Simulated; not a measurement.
# CH2B (doublet): correlated methods under varied settings at scale of all distances = 0.878, part 2 of 2

Gaussian basis; the settings change from run to run.

## (7) MP2 on ROHF/cc-pVDZ

in.yaml reads:

```yaml
crystal:
  periodic: [false, false, false]
  atoms:
    - {symbol: B, position_ang: [0.000000, 0.000000, 0.725668]}
    - {symbol: C, position_ang: [0.000000, 0.000000, -0.487592]}
    - {symbol: H, position_ang: [0.000000, -0.812289, -0.986603]}
    - {symbol: H, position_ang: [0.000000, 0.812289, -0.986603]}
basis:
  gaussian: {orbitals: cc-pVDZ}
magnetization: {spin_polarized: false, initial_magnetization: 1}
correlation: {method: mp2, electrons: all}
scf: {lower_state_search: full}
output: {forces: true}
```

Started as:

```console
dft run in.yaml --threads 1 --pin off --events-out ev --progress --plain --max-ram 2393MiB
```

Log:

```text
Functional definition: HF
  name "HF"
  cite "Fock, Z. Phys. 61, 126 (1930) doi:10.1007/BF01340294"
  parent pbe
  exchange = exact_x
  correlation = 0
350 factors; integrals over basis functions are off by at most 6.2e-4 eV
mean field evaluation 1: about -1725.2647 eV, gradient 2.9e1 eV
mean field evaluation 2: about -1725.2663 eV, gradient 2.9e1 eV
mean field evaluation 4: about -1728.0695 eV, gradient 3.0e0 eV
mean field evaluation 8: about -1728.1641 eV, gradient 7.4e-4 eV
mean field evaluation 16: about -1726.2778 eV, gradient 8.5e-6 eV
mean field evaluation 32: about -1726.2778 eV, gradient 1.0e-2 eV
mean field evaluation 64: about -1726.2778 eV, gradient 6.5e-7 eV
mean field evaluation 96: about -1728.1641 eV, gradient 1.2e-4 eV
mean field -1728.16410221 eV, -63.5088593645 hartree, gradient 1.7e-6 eV, S^2 0.750000; 9 other end points of the search recorded, 0 dependent functions left out
reference -1728.16410221 eV, -63.5088593645 hartree; 7, 6 occupied and 31, 32 virtual orbitals, 350 factors
second order -4.98779197 eV of doubles, -0.02492783 eV of singles
the calculation of the forces begins
Total energy: -1733.17682201 eV, -63.6930734194 hartree
Atom 0 at     0.000000     0.000000     0.725668 Å, force     0.000000     0.000000    15.024731 eV/Å
Atom 1 at     0.000000     0.000000    -0.487592 Å, force    -0.000000    -0.000000    -6.753843 eV/Å
Atom 2 at     0.000000    -0.812289    -0.986603 Å, force    -0.000000    -6.505649    -4.135444 eV/Å
Atom 3 at     0.000000     0.812289    -0.986603 Å, force    -0.000000     6.505649    -4.135444 eV/Å
Dipole moment:    -0.000000     0.000000    -0.024889 e Å
```

It took 0.6 s on 1 thread of Arm Neoverse V1, shared host.

## (8) HF/6-31++G**

in.yaml reads:

```yaml
crystal:
  periodic: [false, false, false]
  atoms:
    - {symbol: B, position_ang: [0.000000, 0.000000, 0.725668]}
    - {symbol: C, position_ang: [0.000000, 0.000000, -0.487592]}
    - {symbol: H, position_ang: [0.000000, -0.812289, -0.986603]}
    - {symbol: H, position_ang: [0.000000, 0.812289, -0.986603]}
basis:
  gaussian: {orbitals: "6-31++G**"}
magnetization: {spin_polarized: true, initial_magnetization: 1}
hamiltonian: {xc: hf}
output: {orbitals: {seedname: orbitals}}
```

Same command.

Log:

```text
Functional definition: HF
  name "HF"
  cite "Fock, Z. Phys. 61, 126 (1930) doi:10.1007/BF01340294"
  parent pbe
  exchange = exact_x
  correlation = 0
573 factors; their error is unknown
mean field evaluation 1: about -1724.2358 eV, gradient 2.8e1 eV
mean field evaluation 2: about -1727.3179 eV, gradient 1.3e1 eV
mean field evaluation 4: about -1728.2937 eV, gradient 1.1e0 eV
mean field evaluation 8: about -1728.3408 eV, gradient 2.2e-1 eV
mean field evaluation 16: about -1726.3891 eV, gradient 4.3e0 eV
mean field -1728.36067125 eV, -63.5160831435 hartree, gradient 1.9e-5 eV, S^2 0.791443; 0 other end points of the search recorded, 0 dependent functions left out
reference -1728.36067125 eV, -63.5160831435 hartree; 7, 6 occupied and 43, 44 virtual orbitals, 573 factors
Total energy: -1728.36067125 eV, -63.5160831435 hartree
```

Run time: 0.21 s. Hardware: 1 thread of Arm Neoverse V1, shared host.

From the report: ⟨S²⟩ of the determinant 0.791 (pure doublet: 0.75).

## (9) BCCD on ROHF/def2-SVP

Changes to in.yaml since step 8:

```diff
@@ -8,5 +8,5 @@
 basis:
-  gaussian: {orbitals: "6-31++G**"}
-magnetization: {spin_polarized: true, initial_magnetization: 1}
-hamiltonian: {xc: hf}
-output: {orbitals: {seedname: orbitals}}
+  gaussian: {orbitals: def2-SVP}
+magnetization: {spin_polarized: false, initial_magnetization: 1}
+correlation: {method: bccd, electrons: all}
+output: {forces: true}
```

The command is unchanged.

Log:

```text
Functional definition: HF
  name "HF"
  cite "Fock, Z. Phys. 61, 126 (1930) doi:10.1007/BF01340294"
  parent pbe
  exchange = exact_x
  correlation = 0
390 factors; integrals over basis functions are off by at most 1.1e-3 eV
mean field evaluation 1: about -1723.7335 eV, gradient 3.0e1 eV
mean field evaluation 2: about -1723.7365 eV, gradient 3.0e1 eV
mean field evaluation 4: about -1726.6077 eV, gradient 3.0e0 eV
mean field evaluation 8: about -1726.6990 eV, gradient 7.6e-4 eV
mean field evaluation 16: about -1726.6963 eV, gradient 3.0e-1 eV
mean field evaluation 32: about -1724.7786 eV, gradient 2.9e-2 eV
mean field evaluation 64: about -1726.6968 eV, gradient 5.1e-1 eV
mean field -1726.69898340 eV, -63.4550172413 hartree, gradient 1.7e-6 eV, S^2 0.750000; 4 other end points of the search recorded, 0 dependent functions left out
mean field evaluation 96: about -1724.8446 eV, gradient 7.6e-1 eV
determinant -1726.69898340 eV, -63.4550172413 hartree, with singles and doubles -1732.43947190 eV, -63.6659763029 hartree
determinant -1724.77835060 eV, -63.3844352879 hartree, with singles and doubles -1730.41161997 eV, -63.5914541187 hartree
reference -1726.69898340 eV, -63.4550172413 hartree; 7, 6 occupied and 31, 32 virtual orbitals, 390 factors
second order -5.10293726 eV of doubles, -0.02413690 eV of singles
cycle   1  -5.73297293 eV  change    7.5e-3 eV  update   5.4e-3
cycle   2  -5.73355125 eV  change   -5.8e-4 eV  update   1.9e-3
cycle   3  -5.73317354 eV  change    3.8e-4 eV  update   1.2e-3
cycle   4  -5.73297385 eV  change    2.0e-4 eV  update   5.4e-4
cycle   5  -5.73309342 eV  change   -1.2e-4 eV  update   1.7e-4
cycle   6  -5.73305201 eV  change    4.1e-5 eV  update   6.1e-5
cycle   7  -5.73303955 eV  change    1.2e-5 eV  update   2.7e-5
cycle   8  -5.73302648 eV  change    1.3e-5 eV  update   1.2e-5
cycle   9  -5.73302012 eV  change    6.4e-6 eV  update   4.7e-6
cycle  10  -5.73301769 eV  change    2.4e-6 eV  update   1.9e-6
cycle  11  -5.73301727 eV  change    4.2e-7 eV  update   8.7e-7
the calculation of the forces begins
Total energy: -1732.43200067 eV, -63.6657017400 hartree
Atom 0 at     0.000000     0.000000     0.725668 Å, force     0.000000     0.000000    14.990064 eV/Å
Atom 1 at     0.000000     0.000000    -0.487592 Å, force     0.000000     0.000000    -6.870714 eV/Å
Atom 2 at     0.000000    -0.812289    -0.986603 Å, force    -0.000000    -6.340498    -4.059675 eV/Å
Atom 3 at     0.000000     0.812289    -0.986603 Å, force     0.000000     6.340498    -4.059675 eV/Å
Dipole moment:    -0.000000    -0.000000    -0.037039 e Å
```

It took 3.5 s on 1 thread of Arm Neoverse V1, shared host.

From the report: correlation -5.7330 eV; largest double amplitude 0.08.

## (10) CCSDT on UHF/cc-pVDZ

Changes to in.yaml since step 9:

```diff
@@ -8,5 +8,5 @@
 basis:
-  gaussian: {orbitals: def2-SVP}
-magnetization: {spin_polarized: false, initial_magnetization: 1}
-correlation: {method: bccd, electrons: all}
+  gaussian: {orbitals: cc-pVDZ}
+magnetization: {spin_polarized: true, initial_magnetization: 1}
+correlation: {method: ccsdt, electrons: outside_noble_gas}
 output: {forces: true}
```

The command is unchanged.

Log:

```text
Functional definition: HF
  name "HF"
  cite "Fock, Z. Phys. 61, 126 (1930) doi:10.1007/BF01340294"
  parent pbe
  exchange = exact_x
  correlation = 0
697 factors; integrals over basis functions are off by at most 1.8e-7 eV
mean field evaluation 1: about -1725.2200 eV, gradient 2.2e1 eV
mean field evaluation 2: about -1725.2217 eV, gradient 2.2e1 eV
mean field evaluation 4: about -1728.0745 eV, gradient 2.5e0 eV
mean field evaluation 8: about -1728.2404 eV, gradient 2.1e-1 eV
mean field evaluation 16: about -1727.5119 eV, gradient 1.0e1 eV
mean field evaluation 32: about -1727.0651 eV, gradient 2.2e0 eV
mean field evaluation 64: about -1724.1303 eV, gradient 2.2e-3 eV
mean field evaluation 96: about -1724.2716 eV, gradient 3.3e-4 eV
mean field evaluation 128: about -1725.3941 eV, gradient 2.5e-2 eV
mean field evaluation 160: about -1723.5369 eV, gradient 4.3e-2 eV
mean field -1728.24329033 eV, -63.5117694744 hartree, gradient 8.6e-7 eV, S^2 0.790672; 3 other end points of the search recorded, 0 dependent functions left out
determinant -1728.24329033 eV, -63.5117694744 hartree, with singles and doubles -1733.67628551 eV, -63.7114283646 hartree
determinant -1726.35401407 eV, -63.4423398524 hartree, with singles and doubles -1731.67677272 eV, -63.6379476249 hartree
determinant -1725.39406046 eV, -63.4070622077 hartree, with singles and doubles -1729.92160651 eV, -63.5734464562 hartree
2 core orbitals not correlated: weight in the atoms' cores, before any rotation towards them, 1.000 or more for the frozen orbitals, at most 0.000 for the correlated occupied ones
reference -1728.24329033 eV, -63.5117694744 hartree; 5, 4 occupied and 31, 32 virtual orbitals, 697 factors
second order -4.78452540 eV of doubles, -0.00000000 eV of singles
cycle   1  -5.20445670 eV  change   -4.2e-1 eV  update   6.6e-2
cycle   2  -5.51236349 eV  change   -3.1e-1 eV  update   3.2e-2
cycle   3  -5.63109135 eV  change   -1.2e-1 eV  update   2.0e-2
cycle   4  -5.61635858 eV  change    1.5e-2 eV  update   9.4e-3
cycle   5  -5.61999674 eV  change   -3.6e-3 eV  update   4.9e-3
cycle   6  -5.62406930 eV  change   -4.1e-3 eV  update   2.2e-3
cycle   7  -5.62421641 eV  change   -1.5e-4 eV  update   1.1e-3
cycle   8  -5.62457637 eV  change   -3.6e-4 eV  update   6.3e-4
cycle   9  -5.62500564 eV  change   -4.3e-4 eV  update   2.5e-4
cycle  10  -5.62479086 eV  change    2.1e-4 eV  update   1.1e-4
cycle  11  -5.62490600 eV  change   -1.2e-4 eV  update   4.6e-5
cycle  12  -5.62489804 eV  change    8.0e-6 eV  update   1.7e-5
cycle  13  -5.62490914 eV  change   -1.1e-5 eV  update   6.9e-6
cycle  14  -5.62490712 eV  change    2.0e-6 eV  update   2.9e-6
cycle  15  -5.62490578 eV  change    1.3e-6 eV  update   1.1e-6
cycle  16  -5.62490503 eV  change    7.5e-7 eV  update   4.2e-7
the calculation of the forces begins
Total energy: -1733.86819537 eV, -63.7184809217 hartree
Atom 0 at     0.000000     0.000000     0.725668 Å, force    -0.000000    -0.000000    15.579489 eV/Å
Atom 1 at     0.000000     0.000000    -0.487592 Å, force    -0.000000    -0.000000    -7.131774 eV/Å
Atom 2 at     0.000000    -0.812289    -0.986603 Å, force     0.000000    -6.627089    -4.223858 eV/Å
Atom 3 at     0.000000     0.812289    -0.986603 Å, force     0.000000     6.627089    -4.223858 eV/Å
Dipole moment:     0.000000    -0.000000    -0.049846 e Å
```

Wall time 53 s (1 thread of Arm Neoverse V1, shared host); peak memory 0.69 GiB.

From the report: ⟨S²⟩ of the determinant 0.791 (pure doublet: 0.75); correlation -5.6249 eV; T1 0.023; largest double amplitude 0.09.

## (11) All runs side by side

Where basis and cores are those of an earlier UCCSDT(Q)/cc-pVDZ run (-1733.8781 eV), and the state is the same kind, the miss against it is given.

```tsv
level	correlated	functions	energy (eV)	from UCCSDT(Q) (meV)	time
HF/6-31G		22	-1727.6260		0.12 s
MP2 on ROHF/6-31++G**	outside noble gas	50	-1733.4027		0.63 s
MP2 on ROHF/def2-SVP	outside noble gas	38	-1731.6613		0.15 s
NEVPT2(3,3)/cc-pVDZ	valence	38	-1733.1447		1.7 s
BCCD on ROHF/def2-mTZVP (beside a point charge)	valence	44	-1734.4901		0.9 s
MP2 on ROHF/cc-pVDZ	all	38	-1733.1768		0.6 s
HF/6-31++G**		50	-1728.3607		0.21 s
BCCD on ROHF/def2-SVP	all	38	-1732.4320		3.5 s
CCSDT on UHF/cc-pVDZ	outside noble gas	38	-1733.8682	9.9	53 s
```

## (12) Summary of results

This closing draws on all 2 parts.

```
quantity                       value
    runs                           9
quickest            HF/6-31G, 0.12 s
 slowest  CCSDT on UHF/cc-pVDZ, 53 s
```

What this shows: Total energies in different bases, with other cores or another treatment of relativity can't be set against each other. CCSDT on UHF/cc-pVDZ took 438 times as long as HF/6-31G; the jobs differ in more than the method.
